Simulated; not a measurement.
In r²SCAN (plane waves, PAW), KBr in the rock salt structure (Fm-3m) relaxes to a = 6.609 Å. K has 6 nearest neighbours from 3.30 Å (octahedral); Br has 6 nearest neighbours from 3.30 Å (octahedral). Against the elements it lies at -1.99 eV/atom, with no fitted shifts.

The Kohn–Sham gap is 5.07 eV (direct). The valence maximum lies at Γ and the conduction minimum at Γ. The screened hybrid HSE06 puts the gap at 5.59 eV. Gap from r²SCAN with spin–orbit coupling: 4.91 eV. The electron mass is 0.39 mₑ (isotropic).

The bulk modulus is 15.9 GPa. The relaxed-ion elastic constants in GPa are C11 = 38.7, C12 = 4.6, C44 = 5.3. The elastic constants imply a Debye temperature near 178 K. Perturbation theory gives ε∞ = 2.44. Letting the ions move raises it to ε0 = 4.81. Born charges are K +1.11, Br -1.11 e. The phonon dispersion is stable (no imaginary branch). Without the LO–TO term the highest mode at Γ lies at 116 cm⁻¹. Bader charges are K +0.84, Br -0.84 e.

Measured, for comparison: gap (eV) 7.40 [temperature not stated; as given in arXiv:cond-mat/9809176] against 5.07 (4.91 with spin–orbit coupling); HSE06 5.59; a (Å) 6.541 [0 K or low temperature; as given in Klaus Doll, Hermann Stoll, Physical review. B, Condensed matter (1998), arXiv:cond-mat/9801031] against 6.609; B₀ (GPa) 17.9 [0 K or low temperature; 0 K; as given in Klaus Doll, Hermann Stoll, Physical review. B, Condensed matter (1998), arXiv:cond-mat/9801031] against 15.9. The calculation is for a static lattice.

Symmetry was held in the r²SCAN relaxation. The references are the lowest solids computed at this level, not always the standard phases. Scalar-relativistic: spin–orbit coupling is off unless named, which matters more the heavier the elements.

Potentials: the later of the program's two PAW sets.
